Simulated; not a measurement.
# C₃H₄ClF: Born-Oppenheimer dynamics

What does C₃H₄ClF do in its first 10 fs with a Langevin thermostat, with the temperature set to 700 K?

Computed with an electronic-structure code, Gaussian basis. Level: BLYP/def2-SVP with D3(BJ) dispersion.

### 1 Structure used throughout

The structure was relaxed beforehand with PBE0-D4 in a triple-zeta def2 set.

SMILES `C=C(F)CCl`, 9 atoms, charge 0, spin multiplicity 1.

Atoms are counted from 1 here; the program's logs count them from 0.

Bond lengths: C1–C2 1.321 Å, C1–H6 1.082 Å, C1–H7 1.080 Å, C2–F3 1.339 Å, C2–C4 1.479 Å, C4–Cl5 1.788 Å, C4–H8 1.087 Å, C4–H9 1.090 Å. Angles: C2–C1–H6 121.0°, C2–C1–H7 119.9°, H6–C1–H7 119.1°, C1–C2–F3 120.6°, C1–C2–C4 126.6°, F3–C2–C4 112.8°, C2–C4–Cl5 111.6°, C2–C4–H8 110.4°, C2–C4–H9 110.7°, Cl5–C4–H8 107.7°, Cl5–C4–H9 106.5°, H8–C4–H9 109.8°.

### 2 The run

The input, in.yaml:

```yaml
crystal:
  periodic: [false, false, false]
  atoms:
    - {symbol: C, position_ang: [-0.450103, 0.751385, 1.134214]}
    - {symbol: C, position_ang: [0.386609, 0.232747, 0.253661]}
    - {symbol: F, position_ang: [1.682101, 0.569225, 0.264744]}
    - {symbol: C, position_ang: [0.059844, -0.757673, -0.795219]}
    - {symbol: Cl, position_ang: [0.248055, -0.068913, -2.434285]}
    - {symbol: H, position_ang: [-0.106410, 1.452190, 1.883010]}
    - {symbol: H, position_ang: [-1.495493, 0.479356, 1.109970]}
    - {symbol: H, position_ang: [-0.969764, -1.091384, -0.693365]}
    - {symbol: H, position_ang: [0.733462, -1.613132, -0.739829]}
basis:
  gaussian: {orbitals: def2-SVP}
hamiltonian: {xc: {name: BLYP}, dispersion: d3bj}
md: {timestep: 0.5 fs, n_steps: 20, ensemble: nvt_langevin, temperature: 700, initial_velocities: maxwell_boltzmann, friction: 0.01, seed: 305}
```

The run is started by

```sh
$ dft run in.yaml --threads 2 --pin off --events-out ev --progress --plain --max-ram 4352MiB
```

What it wrote:

```text
Functional definition: BLYP
  name "BLYP"
  cite "Becke, Phys. Rev. A 38, 3098 (1988) doi:10.1103/PhysRevA.38.3098"
  cite "Lee, Yang & Parr, Phys. Rev. B 37, 785 (1988) doi:10.1103/PhysRevB.37.785"
  parameter beta = 0.0042
  parameter a = 0.04918
  parameter b = 0.132
  parameter c = 0.2533
  parameter d = 0.349
  exchange = b88_x(beta = beta)
  correlation = lyp_c(a = a, b = b, c = c, d = d)
1049 factors; their error is unknown
mean field evaluation 1: about -18395.8891 eV, gradient 5.8e1 eV
mean field evaluation 2: about -18384.5848 eV, gradient 8.2e1 eV
mean field evaluation 4: about -18404.4402 eV, gradient 8.4e0 eV
mean field evaluation 8: about -18404.5939 eV, gradient 2.4e-1 eV
mean field evaluation 16: about -18404.5316 eV, gradient 2.4e-4 eV
mean field -18404.53157494 eV, -676.3540603397 hartree, gradient 2.0e-5 eV, S^2 0.000000; 0 other end points of the search recorded, 0 dependent functions left out
the calculation of the forces begins
reference -18404.53185370 eV, -676.3540705838 hartree; 24, 24 occupied and 70, 70 virtual orbitals, 1049 factors
md step     0: t =     0.00 fs  T =   622.2 K  F+E_penalty+E_count = -18404.91887730 eV  E_kin = 0.723856 eV  (29 SCF iters)
these checks for a lower state are left out or cut short: starts, cluster_reference, orbital_swaps, neighbouring_geometries, increment
1049 factors; their error is unknown
mean field -18404.49449435 eV, -676.3526976530 hartree, gradient 2.2e-5 eV, S^2 0.000000; 0 other end points of the search recorded, 0 dependent functions left out
the calculation of the forces begins
reference -18404.49477249 eV, -676.3527078745 hartree; 24, 24 occupied and 70, 70 virtual orbitals, 1049 factors
md step     1: t =     0.50 fs  T =   625.0 K  F+E_penalty+E_count = -18404.88230439 eV  E_kin = 0.727065 eV  (32 SCF iters)
these checks for a lower state are left out or cut short: starts, cluster_reference, orbital_swaps, neighbouring_geometries, increment
1049 factors; their error is unknown
mean field evaluation 32: about -18404.4295 eV, gradient 2.2e-5 eV
mean field -18404.42948838 eV, -676.3503087274 hartree, gradient 2.2e-5 eV, S^2 0.000000; 0 other end points of the search recorded, 0 dependent functions left out
the calculation of the forces begins
reference -18404.42976606 eV, -676.3503189321 hartree; 24, 24 occupied and 70, 70 virtual orbitals, 1049 factors
md step     2: t =     1.00 fs  T =   610.8 K  F+E_penalty+E_count = -18404.81768642 eV  E_kin = 0.710526 eV  (32 SCF iters)
these checks for a lower state are left out or cut short: starts, cluster_reference, orbital_swaps, neighbouring_geometries, increment
1049 factors; their error is unknown
mean field -18404.36232735 eV, -676.3478406055 hartree, gradient 2.2e-5 eV, S^2 0.000000; 0 other end points of the search recorded, 0 dependent functions left out
the calculation of the forces begins
reference -18404.36260486 eV, -676.3478508036 hartree; 24, 24 occupied and 70, 70 virtual orbitals, 1049 factors
md step     3: t =     1.50 fs  T =   573.8 K  F+E_penalty+E_count = -18404.75073942 eV  E_kin = 0.667570 eV  (31 SCF iters)
these checks for a lower state are left out or cut short: starts, cluster_reference, orbital_swaps, neighbouring_geometries, increment
1049 factors; their error is unknown
mean field -18404.31828789 eV, -676.3462221851 hartree, gradient 2.2e-5 eV, S^2 0.000000; 0 other end points of the search recorded, 0 dependent functions left out
the calculation of the forces begins
reference -18404.31856555 eV, -676.3462323889 hartree; 24, 24 occupied and 70, 70 virtual orbitals, 1049 factors
md step     4: t =     2.00 fs  T =   536.5 K  F+E_penalty+E_count = -18404.70672629 eV  E_kin = 0.624145 eV  (31 SCF iters)
these checks for a lower state are left out or cut short: starts, cluster_reference, orbital_swaps, neighbouring_geometries, increment
1049 factors; their error is unknown
mean field -18404.31378439 eV, -676.3460566844 hartree, gradient 2.1e-5 eV, S^2 0.000000; 0 other end points of the search recorded, 0 dependent functions left out
the calculation of the forces begins
reference -18404.31406253 eV, -676.3460669059 hartree; 24, 24 occupied and 70, 70 virtual orbitals, 1049 factors
md step     5: t =     2.50 fs  T =   537.2 K  F+E_penalty+E_count = -18404.70206455 eV  E_kin = 0.624929 eV  (32 SCF iters)
these checks for a lower state are left out or cut short: starts, cluster_reference, orbital_swaps, neighbouring_geometries, increment
1049 factors; their error is unknown
mean field -18404.33320808 eV, -676.3467704918 hartree, gradient 2.0e-5 eV, S^2 0.000000; 0 other end points of the search recorded, 0 dependent functions left out
the calculation of the forces begins
reference -18404.33348694 eV, -676.3467807397 hartree; 24, 24 occupied and 70, 70 virtual orbitals, 1049 factors
md step     6: t =     3.00 fs  T =   524.4 K  F+E_penalty+E_count = -18404.72118480 eV  E_kin = 0.610006 eV  (32 SCF iters)
these checks for a lower state are left out or cut short: starts, cluster_reference, orbital_swaps, neighbouring_geometries, increment
1049 factors; their error is unknown
mean field evaluation 64: about -18404.3555 eV, gradient 2.4e-1 eV
mean field -18404.35563492 eV, -676.3475946629 hartree, gradient 1.9e-5 eV, S^2 0.000000; 0 other end points of the search recorded, 0 dependent functions left out
the calculation of the forces begins
reference -18404.35591463 eV, -676.3476049422 hartree; 24, 24 occupied and 70, 70 virtual orbitals, 1049 factors
md step     7: t =     3.50 fs  T =   578.5 K  F+E_penalty+E_count = -18404.74320580 eV  E_kin = 0.673043 eV  (32 SCF iters)
these checks for a lower state are left out or cut short: starts, cluster_reference, orbital_swaps, neighbouring_geometries, increment
1049 factors; their error is unknown
mean field -18404.36401589 eV, -676.3479026581 hartree, gradient 1.9e-5 eV, S^2 0.000000; 0 other end points of the search recorded, 0 dependent functions left out
the calculation of the forces begins
reference -18404.36429650 eV, -676.3479129702 hartree; 24, 24 occupied and 70, 70 virtual orbitals, 1049 factors
md step     8: t =     4.00 fs  T =   574.6 K  F+E_penalty+E_count = -18404.75112330 eV  E_kin = 0.668470 eV  (32 SCF iters)
these checks for a lower state are left out or cut short: starts, cluster_reference, orbital_swaps, neighbouring_geometries, increment
1049 factors; their error is unknown
mean field -18404.34634602 eV, -676.3472533021 hartree, gradient 1.8e-5 eV, S^2 0.000000; 0 other end points of the search recorded, 0 dependent functions left out
the calculation of the forces begins
reference -18404.34662745 eV, -676.3472636444 hartree; 24, 24 occupied and 70, 70 virtual orbitals, 1049 factors
md step     9: t =     4.50 fs  T =   530.9 K  F+E_penalty+E_count = -18404.73294878 eV  E_kin = 0.617603 eV  (32 SCF iters)
these checks for a lower state are left out or cut short: starts, cluster_reference, orbital_swaps, neighbouring_geometries, increment
1049 factors; their error is unknown
mean field -18404.30122870 eV, -676.3455952712 hartree, gradient 1.9e-5 eV, S^2 0.000000; 0 other end points of the search recorded, 0 dependent functions left out
the calculation of the forces begins
reference -18404.30151082 eV, -676.3456056391 hartree; 24, 24 occupied and 70, 70 virtual orbitals, 1049 factors
md step    10: t =     5.00 fs  T =   528.6 K  F+E_penalty+E_count = -18404.68732304 eV  E_kin = 0.614927 eV  (31 SCF iters)
these checks for a lower state are left out or cut short: starts, cluster_reference, orbital_swaps, neighbouring_geometries, increment
1049 factors; their error is unknown
mean field evaluation 96: about -18404.2366 eV, gradient 1.9e-5 eV
mean field -18404.23661375 eV, -676.3432207159 hartree, gradient 1.9e-5 eV, S^2 0.000000; 0 other end points of the search recorded, 0 dependent functions left out
the calculation of the forces begins
reference -18404.23689641 eV, -676.3432311033 hartree; 24, 24 occupied and 70, 70 virtual orbitals, 1049 factors
md step    11: t =     5.50 fs  T =   460.8 K  F+E_penalty+E_count = -18404.62224673 eV  E_kin = 0.536044 eV  (32 SCF iters)
these checks for a lower state are left out or cut short: starts, cluster_reference, orbital_swaps, neighbouring_geometries, increment
1049 factors; their error is unknown
mean field -18404.16796180 eV, -676.3406978032 hartree, gradient 2.0e-5 eV, S^2 0.000000; 0 other end points of the search recorded, 0 dependent functions left out
the calculation of the forces begins
reference -18404.16824480 eV, -676.3407082031 hartree; 24, 24 occupied and 70, 70 virtual orbitals, 1049 factors
md step    12: t =     6.00 fs  T =   398.3 K  F+E_penalty+E_count = -18404.55319632 eV  E_kin = 0.463346 eV  (32 SCF iters)
these checks for a lower state are left out or cut short: starts, cluster_reference, orbital_swaps, neighbouring_geometries, increment
1049 factors; their error is unknown
mean field -18404.11215556 eV, -676.3386469616 hartree, gradient 2.0e-5 eV, S^2 0.000000; 0 other end points of the search recorded, 0 dependent functions left out
the calculation of the forces begins
reference -18404.11243871 eV, -676.3386573673 hartree; 24, 24 occupied and 70, 70 virtual orbitals, 1049 factors
md step    13: t =     6.50 fs  T =   350.8 K  F+E_penalty+E_count = -18404.49708329 eV  E_kin = 0.408124 eV  (32 SCF iters)
these checks for a lower state are left out or cut short: starts, cluster_reference, orbital_swaps, neighbouring_geometries, increment
1049 factors; their error is unknown
mean field -18404.08329313 eV, -676.3375862867 hartree, gradient 2.0e-5 eV, S^2 0.000000; 0 other end points of the search recorded, 0 dependent functions left out
the calculation of the forces begins
reference -18404.08357633 eV, -676.3375966943 hartree; 24, 24 occupied and 70, 70 virtual orbitals, 1049 factors
md step    14: t =     7.00 fs  T =   324.4 K  F+E_penalty+E_count = -18404.46798520 eV  E_kin = 0.377373 eV  (33 SCF iters)
these checks for a lower state are left out or cut short: starts, cluster_reference, orbital_swaps, neighbouring_geometries, increment
1049 factors; their error is unknown
mean field -18404.07997461 eV, -676.3374643336 hartree, gradient 2.0e-5 eV, S^2 0.000000; 0 other end points of the search recorded, 0 dependent functions left out
the calculation of the forces begins
reference -18404.08025780 eV, -676.3374747404 hartree; 24, 24 occupied and 70, 70 virtual orbitals, 1049 factors
md step    15: t =     7.50 fs  T =   334.7 K  F+E_penalty+E_count = -18404.46450188 eV  E_kin = 0.389397 eV  (33 SCF iters)
these checks for a lower state are left out or cut short: starts, cluster_reference, orbital_swaps, neighbouring_geometries, increment
1049 factors; their error is unknown
mean field evaluation 128: about -18404.1023 eV, gradient 1.2e-4 eV
mean field -18404.10232110 eV, -676.3382855518 hartree, gradient 2.0e-5 eV, S^2 0.000000; 0 other end points of the search recorded, 0 dependent functions left out
the calculation of the forces begins
reference -18404.10260414 eV, -676.3382959533 hartree; 24, 24 occupied and 70, 70 virtual orbitals, 1049 factors
md step    16: t =     8.00 fs  T =   361.4 K  F+E_penalty+E_count = -18404.48676444 eV  E_kin = 0.420395 eV  (32 SCF iters)
these checks for a lower state are left out or cut short: starts, cluster_reference, orbital_swaps, neighbouring_geometries, increment
1049 factors; their error is unknown
mean field -18404.14970734 eV, -676.3400269640 hartree, gradient 2.1e-5 eV, S^2 0.000000; 0 other end points of the search recorded, 0 dependent functions left out
the calculation of the forces begins
reference -18404.14999018 eV, -676.3400373584 hartree; 24, 24 occupied and 70, 70 virtual orbitals, 1049 factors
md step    17: t =     8.50 fs  T =   423.6 K  F+E_penalty+E_count = -18404.53408609 eV  E_kin = 0.492812 eV  (32 SCF iters)
these checks for a lower state are left out or cut short: starts, cluster_reference, orbital_swaps, neighbouring_geometries, increment
1049 factors; their error is unknown
mean field -18404.20979650 eV, -676.3422352000 hartree, gradient 2.1e-5 eV, S^2 0.000000; 0 other end points of the search recorded, 0 dependent functions left out
the calculation of the forces begins
reference -18404.21007918 eV, -676.3422455881 hartree; 24, 24 occupied and 70, 70 virtual orbitals, 1049 factors
1049 factors; their error is unknown
mean field evaluation 160: about -18404.2098 eV, gradient 1.1e-3 eV
mean field -18404.20979650 eV, -676.3422352000 hartree, gradient 2.4e-5 eV, S^2 0.000000; 1 other end points of the search recorded, 0 dependent functions left out
the calculation of the forces begins
reference -18404.21007918 eV, -676.3422455881 hartree; 24, 24 occupied and 70, 70 virtual orbitals, 1049 factors
md step    18: t =     9.00 fs  T =   465.3 K  F+E_penalty+E_count = -18404.59412812 eV  E_kin = 0.541261 eV  (30 SCF iters)
these checks for a lower state are left out or cut short: starts, cluster_reference, orbital_swaps, neighbouring_geometries, increment
1049 factors; their error is unknown
mean field -18404.27308080 eV, -676.3445608550 hartree, gradient 2.2e-5 eV, S^2 0.000000; 0 other end points of the search recorded, 0 dependent functions left out
the calculation of the forces begins
reference -18404.27336329 eV, -676.3445712363 hartree; 24, 24 occupied and 70, 70 virtual orbitals, 1049 factors
md step    19: t =     9.50 fs  T =   504.8 K  F+E_penalty+E_count = -18404.65740880 eV  E_kin = 0.587287 eV  (32 SCF iters)
these checks for a lower state are left out or cut short: starts, cluster_reference, orbital_swaps, neighbouring_geometries, increment
1049 factors; their error is unknown
mean field -18404.32985947 eV, -676.3466474326 hartree, gradient 2.4e-5 eV, S^2 0.000000; 0 other end points of the search recorded, 0 dependent functions left out
the calculation of the forces begins
reference -18404.33014175 eV, -676.3466578062 hartree; 24, 24 occupied and 70, 70 virtual orbitals, 1049 factors
1049 factors; their error is unknown
mean field evaluation 192: about -18404.3299 eV, gradient 2.5e-2 eV
mean field -18404.32985947 eV, -676.3466474326 hartree, gradient 2.7e-5 eV, S^2 0.000000; 1 other end points of the search recorded, 0 dependent functions left out
the calculation of the forces begins
reference -18404.33014175 eV, -676.3466578062 hartree; 24, 24 occupied and 70, 70 virtual orbitals, 1049 factors
md step    20: t =    10.00 fs  T =   560.5 K  F+E_penalty+E_count = -18404.71422029 eV  E_kin = 0.652096 eV  (30 SCF iters)
Total energy: -18404.71450257 eV, -676.3607828057 hartree
Atom 0 at    -0.447576     0.812638     1.117870 Å, force     0.972149    -0.629067    -0.759845 eV/Å
Atom 1 at     0.428375     0.248480     0.235799 Å, force     0.070718     0.134886     1.296074 eV/Å
Atom 2 at     1.741667     0.651220     0.222230 Å, force    -0.744904    -0.395970    -0.364157 eV/Å
Atom 3 at     0.042156    -0.862643    -0.710001 Å, force    -1.346824     0.941879    -0.453822 eV/Å
Atom 4 at     0.223787    -0.075773    -2.431160 Å, force    -0.017810    -0.685404     0.381093 eV/Å
Atom 5 at    -0.145093     1.618243     1.826890 Å, force    -0.347791    -0.464245    -0.354224 eV/Å
Atom 6 at    -1.419812     0.308908     1.073724 Å, force    -0.373374     0.567296     0.447070 eV/Å
Atom 7 at    -1.081177    -1.106857    -0.596811 Å, force     1.415772     0.327631    -0.106651 eV/Å
Atom 8 at     0.606344    -1.810658    -0.668982 Å, force     0.372064     0.202993    -0.085539 eV/Å
Dipole moment:    -0.270270    -0.258965     0.303252 e Å
```

Wall time 62 s (2 threads of Intel Xeon at 2.50GHz, shared host).

### 3 Frames and traces

Step by step, with energies from the first frame:

```
time (fs)  T (K)  potential (meV)  C4–H8 (Å)
      0.0    622              0.0      1.087
      0.5    625             36.6      1.066
      1.0    611            101.2      1.047
      1.5    574            168.1      1.032
      2.0    537            212.2      1.025
      2.5    537            216.8      1.027
      3.0    524            197.7      1.036
      3.5    579            175.7      1.050
      4.0    575            167.8      1.071
      4.5    531            185.9      1.096
      5.0    529            231.6      1.122
      5.5    461            296.6      1.146
      6.0    398            365.7      1.166
      6.5    351            421.8      1.183
      7.0    324            450.9      1.195
      7.5    335            454.4      1.201
      8.0    361            432.1      1.203
      8.5    424            384.8      1.199
      9.0    465            324.7      1.189
      9.5    505            261.5      1.175
     10.0    561            204.7      1.155
```

Positions (Å) and forces (eV/Å) at 10.0 fs:

```xyz
9

C    -0.448    0.813    1.118    0.972   -0.629   -0.760
C     0.428    0.248    0.236    0.071    0.135    1.296
F     1.742    0.651    0.222   -0.745   -0.396   -0.364
C     0.042   -0.863   -0.710   -1.347    0.942   -0.454
Cl    0.224   -0.076   -2.431   -0.018   -0.685    0.381
H    -0.145    1.618    1.827   -0.348   -0.464   -0.354
H    -1.420    0.309    1.074   -0.373    0.567    0.447
H    -1.081   -1.107   -0.597    1.416    0.328   -0.107
H     0.606   -1.811   -0.669    0.372    0.203   -0.086
```

### 4 Outcome

```
                         quantity                          value
                           length             20 steps of 0.5 fs
temperature, first and last frame                     622, 561 K
         temperature, second half  mean 428 K, from 324 to 561 K
           swing of the potential                        454 meV
                   range of C4–H8               1.025 to 1.203 Å
```

From 622 K at the start the temperature swings between 324 and 625 K: with 9 atoms it has no steady value yet; starting near a minimum, about half of the kinetic energy flows into the potential. The first value differs from the one set because the log counts other degrees of freedom than the draw of velocities did. C4–H8 swings most, by 0.18 Å; no bond breaks. A run of 10 fs gives no averages.
